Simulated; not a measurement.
Ge:
Space group Fd-3m, origin choice 1 (No. 227); a = b = c = 5.6214 Å, α = β = γ = 90.00°

| atom | site | symmetry | x | y | z |
|---|---|---|---|---|---|
| Ge | 8b | -43m | 0.5000 | 0.5000 | 0.5000 |
(The calculation used a cell of 2 atoms; values per cell refer to that cell.)

Relaxed with LDA.

Question: Decompose the optical modes at the zone centre into irreducible representations, and say which are infrared and Raman allowed.

Answer: Point group m-3m: Γ_opt = T2g. Infrared: none. Raman: T2g.

Question: Assign frequencies (DFPT, plane-wave PAW LDA).

Answer: T2g 288 cm⁻¹.

Symmetry was held in the LDA relaxation; of distortions, only those at the zone centre were tested. The measured gap is 0.79 eV (static lattice; measured zero-point renormalisation of 52 meV added back; as given in Anna Miglio, Véronique Brousseau-Couture, Emile Godbout et al., npj Computational Materials (2020), arXiv:2011.12765), which this level misses. As this level gives no gap, phonon frequencies hold no LO–TO term and depend on the k-mesh and smearing (Fermi–Dirac, 0.1 eV here).

Potentials: the earlier of the program's two PAW sets. The files were generated under PBE; for other functionals the program regenerates the frozen cores, and for LDA and PBEsol the local potential too.
